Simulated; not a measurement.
Sn (diamond): measured values beside static-lattice DFT from the program (plane waves, PAW), each functional on its own relaxed cell.

Basis and source of the measured values:
- a, V: static lattice; 0 K; static lattice: zero-point anharmonic expansion removed; as given in Daniel Mejia-Rodriguez, S. B. Trickey, Physical review. B. (2018), arXiv:1807.09216
- B₀: static lattice; 0 K; 0 K value with the zero-point phonon effect removed; as given in Daniel Mejia-Rodriguez, S. B. Trickey, Physical review. B. (2018), arXiv:1807.09216
- gap: temperature not stated; as given in arXiv:1807.05623
- C11, C12, C44: 0 K or low temperature; as given in arXiv:2110.11888

| quantity | measured | r²SCAN |
|---|---|---|
| a (Å) | 6.477 | 6.568 |
| V (Å³/atom) | 33.97 | 35.42 |
| B₀ (GPa) | 42.8 | 42.7 |
| gap (eV) | 0.00 | 0.00 |
| C11 (GPa) | 69.0 | 66.3 |
| C12 (GPa) | 29.3 | 30.9 |
| C44 (GPa) | 36.2 | 31.2 |
| gap with spin–orbit coupling (eV) | 0.00 | 0.00 |

Errors where the measurement is reduced to the static lattice: a: r²SCAN 1.4 %; V: r²SCAN 4.3 %; B₀: r²SCAN -0.3 %.

Where the basis is not the static lattice, differences also hold thermal and zero-point effects, which the calculations leave out.

Not the usual ambient phase: Sn, diamond. The cell was relaxed under the symmetry of its start. Spin–orbit coupling is left out wherever it is not named.

Potentials: the earlier of the program's two PAW sets. The files were generated under PBE; for other functionals the program regenerates the frozen cores, and for LDA and PBEsol the local potential too.

The program is a plane-wave DFT code.
